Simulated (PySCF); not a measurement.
**C3H8 (propane): B3LYP/def2-TZVP**

Aim: the vertical ionisation energy of C3H8 (propane) at B3LYP/def2-TZVP, from 2 runs. The job is set up through a Python script.

Program for the calculation: PySCF 2.14.0.

**What was measured.**

From NIST CCCBDB, for the gas: dipole moment 0.08 D.

The results are compared with them further down.

## (1) The molecule

The species is C3H8 (11 atoms), meant as a singlet with charge 0. SMILES: `CCC`. Geometry: relaxed at PBE0-D4/def2-TZVP.

Bond lengths: C1–C2 1.519 Å, C2–C3 1.519 Å, C1–H4 1.094 Å, C1–H5 1.094 Å, C1–H6 1.093 Å, C2–H7 1.095 Å, C2–H8 1.095 Å, C3–H9 1.093 Å, C3–H10 1.094 Å, C3–H11 1.094 Å. Some angles: C1–C2–C3 112.7°, C1–C2–H7 109.5°, C1–C2–H8 109.5°, C3–C2–H7 109.5°, C3–C2–H8 109.5°, C2–C1–H4 111.1°, C2–C1–H5 111.1°, C2–C1–H6 111.7°, C2–C3–H9 111.7°, C2–C3–H10 111.0°.

## (2) The energy at B3LYP/def2-TZVP

Contents of geometry.xyz:

```xyz
11

C     -0.832500     0.724300    -0.658500
C     -0.124000     0.185100     0.572600
C      0.924300    -0.861400     0.234500
H     -1.340400    -0.077400    -1.202300
H     -0.122300     1.189000    -1.348600
H     -1.581700     1.475200    -0.396800
H      0.347000     1.012100     1.114700
H     -0.861000    -0.244700     1.259400
H      1.423000    -1.237800     1.130800
H      1.692700    -0.448800    -0.425700
H      0.475000    -1.715700    -0.280200
```

Contents of job.py:

```python
from pyscf import gto, dft

mol = gto.M(
    atom='geometry.xyz',
    max_memory=1860,
    basis='def2-tzvp',
    charge=0,
    spin=0,
    verbose=3,
)

mf = dft.RKS(mol, xc='b3lyp')
mf.conv_tol = 1e-10
mf.grids.level = 4
mf.kernel()
if not mf.converged:
    mf = mf.newton().run(mf.mo_coeff, mf.mo_occ)

e_final = mf.e_tot
print('E = %.10f Eh' % e_final)
```

Command:

```sh
$ OMP_NUM_THREADS=1 python job.py
```

What it wrote:

```text
converged SCF energy = -119.192216870111
E = -119.1922168701 Eh
```

Run time: 23 s. Hardware: 1 thread of Arm Neoverse V2, shared host; peak memory 0.88 GiB.

## (3) The doublet cation, same level

Contents of mol.xyz:

```xyz
11

C     -0.832500     0.724300    -0.658500
C     -0.124000     0.185100     0.572600
C      0.924300    -0.861400     0.234500
H     -1.340400    -0.077400    -1.202300
H     -0.122300     1.189000    -1.348600
H     -1.581700     1.475200    -0.396800
H      0.347000     1.012100     1.114700
H     -0.861000    -0.244700     1.259400
H      1.423000    -1.237800     1.130800
H      1.692700    -0.448800    -0.425700
H      0.475000    -1.715700    -0.280200
```

Contents of input.py:

```python
from pyscf import gto, dft

mol = gto.M(
    atom='mol.xyz',
    basis='def2-tzvp',
    spin=1,
    max_memory=1860,
    verbose=3,
    charge=1,
)

myscf = dft.UKS(mol, xc='b3lyp')
myscf.grids.level = 4
myscf.conv_tol = 1e-10
myscf.kernel()
if not myscf.converged:
    myscf = myscf.newton().run(myscf.mo_coeff, myscf.mo_occ)

e_tot = myscf.e_tot
print('E = %.10f Eh' % e_tot)
```

Command:

```sh
$ OMP_NUM_THREADS=1 python input.py
```

What it wrote:

```text
WARN: HOMO -0.37517287667758 >= LUMO -0.375172876677578

converged SCF energy = -118.769335744865  <S^2> = 0.75319164  2S+1 = 2.0031891
E = -118.7693357449 Eh
```

Wall time 51 s (1 thread of Arm Neoverse V2, shared host); peak memory 0.9 GiB.

## (4) Results

Level: B3LYP/def2-TZVP.

| quantity | value |
| --- | --- |
| singlet C3H8: total energy | -119.19222 Eh |
| singlet C3H8: dipole moment | 0.09 D |
| singlet C3H8: HOMO energy | -8.95 eV |
| singlet C3H8: LUMO energy | 0.95 eV |
| singlet C3H8: HOMO–LUMO gap | 9.90 eV |
| doublet cation: total energy | -118.76934 Eh |
| doublet cation: HOMO energy (highest over α and β) | -15.81 eV |
| doublet cation: LUMO energy (lowest over α and β) | -14.07 eV |
| doublet cation: ⟨S²⟩ | 0.753 |
| vertical ionisation energy (to the doublet cation) | 11.507 eV |

**Reading.** The vertical ionisation energy comes to 11.51 eV (1110 kJ/mol). −ε(HOMO) before ionisation, 8.95 eV, is 2.55 eV below this ionisation energy. At B3LYP/def2-TZVP: The measured dipole moment is 0.08 D (NIST CCCBDB); the computed value is 0.01 D (18 %) too high.
